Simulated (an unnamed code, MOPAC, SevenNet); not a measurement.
**Trigonal Te, equilibrium volume per atom**

Reference value: 33.30 Å³/atom (measured, copied from a table, unchecked, extrapolated to 0 K and zero-point effects removed; as tabulated in Lejaeghere et al. (2013), arXiv:1204.2733).

```json
[
 {"level (code)": "PM7 semi-empirical Hartree-Fock (MOPAC)", "value (Å³/atom)": "30.80", "error (%)": "-7.5"},
 {"level (code)": "SevenNet-l3i5", "value (Å³/atom)": "35.41", "error (%)": "+6.3"},
 {"level (code)": "LDA (unnamed code)", "value (Å³/atom)": "31.30", "error (%)": "-6.0"},
 {"level (code)": "PBE (unnamed code)", "value (Å³/atom)": "35.12", "error (%)": "+5.5"},
 {"level (code)": "PBEsol (unnamed code)", "value (Å³/atom)": "32.03", "error (%)": "-3.8"},
 {"level (code)": "PBEsol+SOC (unnamed code)", "value (Å³/atom)": "32.16", "error (%)": "-3.4"},
 {"level (code)": "PBE-D3(BJ) (unnamed code)", "value (Å³/atom)": "32.08", "error (%)": "-3.7"},
 {"level (code)": "PBE-D4 (unnamed code)", "value (Å³/atom)": "32.02", "error (%)": "-3.8"},
 {"level (code)": "rVV10 (unnamed code)", "value (Å³/atom)": "35.54", "error (%)": "+6.7"},
 {"level (code)": "r²SCAN-D4 (unnamed code)", "value (Å³/atom)": "34.85", "error (%)": "+4.7"},
 {"level (code)": "r²SCAN+rVV10 (unnamed code)", "value (Å³/atom)": "34.31", "error (%)": "+3.0"},
 {"level (code)": "HSE06 (unnamed code)", "value (Å³/atom)": "36.55", "error (%)": "+9.8"}
]
```

Leaving aside PM7 semi-empirical Hartree-Fock (MOPAC) (doubt noted below): Once the reference is moved by up to 2.0 % (a margin picked here for doubts on the reference and the settings) and values within 0.3 % count as equal, the nearest can be r²SCAN+rVV10 (+3.0 %), PBEsol+SOC (-3.4 %) or PBE-D3(BJ) (-3.7 %). By the same margin the farthest can be HSE06 (+9.8 %) or LDA (-6.0 %).

PM7 semi-empirical Hartree-Fock (MOPAC): the cell has another shape than the first-principles one, perhaps another minimum in the same group. PM7 semi-empirical Hartree-Fock (MOPAC): the method was fitted mainly to molecules. PM7 semi-empirical Hartree-Fock (MOPAC): the run uses a supercell at the zone centre in place of a k mesh. LDA: LDA has no dispersion term either, though it tends to give short spacings of layers, chains or molecules. PBE, PBEsol, PBEsol+SOC, HSE06: the cell comes from a level without a dispersion term, which matters for the spacing of layers, chains or molecules. Cutoffs and k meshes differ between the levels. The unnamed code's density-functional and Hartree–Fock values are scalar-relativistic unless marked +SOC, with PAW data made under PBE.

Machine-learned potentials (SevenNet-l3i5) are trained on DFT data: a solid inside that data is no test of them.

Differences are worked out from the printed values.

The unnamed code is a first-principles code.
